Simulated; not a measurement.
Question: GdN (rock salt, space group No. 225) is relaxed with DFT-r²SCAN with PAW potentials. What lattice parameters of the conventional cell result?

Answer: a = 4.974 Å.

These are the values of the symmetrised cell.

Question: Is it a metal or does it have a gap at this level?

Answer: No gap at this level.

Measured, for comparison: a (Å) 4.974 [temperature not stated; as given in F. Natali, B.J. Ruck, N.O.V. Plank et al., Progress in Materials Science (2013), arXiv:1208.2410] against 4.974. The calculation is for a static lattice.

Space group Fm-3m (rock salt). The cell was relaxed with r²SCAN under the symmetry of its start. Magnetic state: ferromagnetic, chosen from 3 collinear starts compared on coarse meshes (ties went to the first, and starts can fall back to one state), not a proven ground state. The 4f shell is in the valence and half filled, with seven parallel spins, which leaves no choice of 4f orbital occupation. No Hubbard U is applied. A small band overlap can be real or an error of a semilocal functional. Scalar-relativistic: spin–orbit coupling is off unless named, which matters more the heavier the elements.

Potentials: the later of the program's two PAW sets.
